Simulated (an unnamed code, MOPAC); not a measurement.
# Antifluorite Mg2Si, band gap

Reference value: 0.77 eV (measured, temperature not stated, not corrected to a static lattice, indirect, Γ–X; as tabulated in Ryu et al. (2019), arXiv:1905.06140).

| level (code) | value (eV) | cell (Å³/atom) |
|---|---|---|
| PM7 semi-empirical Hartree-Fock (MOPAC) (MOPAC) | 6.75 | 18.56 |
| LDA (unnamed code) | 0.16 (indirect) | 21.31 |
| PBE (unnamed code) | ___ | 21.31 |
| rVV10 (unnamed code) | 0.33 | 21.44 |
| HSE06 (unnamed code) | ___ | 21.31 |
| PBE0 (unnamed code) | 1.16 (indirect) | 21.31 |
| Hartree–Fock (unnamed code) | 4.87 (indirect) | 21.31 |
| G0W0@HSE06 (unnamed code) | 0.82 ± 0.007 (indirect) | 21.31 |
| G0W0@PBEsol+SOC (unnamed code) | ___ | 21.31 |

Question: What belongs in the gaps?

Answer: 
- PBE (unnamed code), value (eV): 0.21 (indirect)
- HSE06 (unnamed code), value (eV): 0.57 (indirect)
- G0W0@PBEsol+SOC (unnamed code), value (eV): 0.62 ± 0.008

Differences against the reference: PM7 semi-empirical Hartree-Fock (MOPAC) +5.98 eV, LDA -0.61 eV, PBE -0.56 eV, rVV10 -0.44 eV, HSE06 -0.20 eV, PBE0 +0.39 eV, Hartree–Fock +4.10 eV, G0W0@HSE06 +0.05 eV, G0W0@PBEsol+SOC -0.15 eV.

Leaving aside PM7 semi-empirical Hartree-Fock (MOPAC), which can be fitted to such values or carry a doubt: Nearest, and too close to rank with a margin of 0.15 eV (twice that across the reference) picked here for doubts on the reference and the settings, and for temperature and zero-point motion: G0W0@HSE06 (+0.05 eV), G0W0@PBEsol+SOC (-0.15 eV), HSE06 (-0.20 eV). Hartree–Fock (+4.10 eV) misses by most. Within 0.3 eV: HSE06, G0W0@HSE06, G0W0@PBEsol+SOC. The lowest first-principles rung that does so: hybrids or Hartree–Fock (HSE06).

Density-functional values are differences of (generalised) Kohn–Sham levels of a static lattice; semilocal ones lie below quasiparticle gaps as a rule. Measured values hold zero-point and thermal shifts unless a correction is named.  A ± on a computed value is a rough bar: the spread of its extrapolation, a floor set from checks against published values, or a statistical error. PM7 semi-empirical Hartree-Fock (MOPAC), rVV10: the gap is read on the k mesh or supercell of the run alone and can be too large. PM7 semi-empirical Hartree-Fock (MOPAC): the method was fitted mainly to molecules. PM7 semi-empirical Hartree-Fock (MOPAC): gaps of these semi-empirical methods are Hartree–Fock-like level differences, and their formation enthalpies are fitted 298 K values. G0W0@HSE06: GW on a hybrid start was not checked against another program. Values are at the measured cell; PM7 semi-empirical Hartree-Fock (MOPAC) at the level's own relaxed cell; rVV10 at the level's own equilibrium cell. Cutoffs and k meshes differ between the levels. The unnamed code's density-functional and Hartree–Fock values are scalar-relativistic unless marked +SOC, with PAW data made under PBE.

Differences are worked out from the printed values.
